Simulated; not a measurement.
### Question
RbBr (rock salt, space group No. 225) is relaxed with the unnamed program at the PBE level (PAW). What lattice parameters of the conventional cell result?

### Answer
a = 7.018 Å.

### Question
Is it a metal or does it have a gap at this level?

### Answer
A gap of 4.19 eV, direct.

Measured, for comparison: gap (eV) 7.20 [temperature not stated; as given in arXiv:cond-mat/9809176] against 4.19 (no spin–orbit coupling); a (Å) 6.822 [0 K or low temperature; as given in Klaus Doll, Hermann Stoll, Physical review. B, Condensed matter (1998), arXiv:cond-mat/9801031] against 7.018. The calculation is for a static lattice.

Space group Fm-3m (rock salt). The cell was relaxed with PBE under the symmetry of its start. Spin–orbit coupling is left out wherever it is not named.

Potentials: the later of the program's two PAW sets.
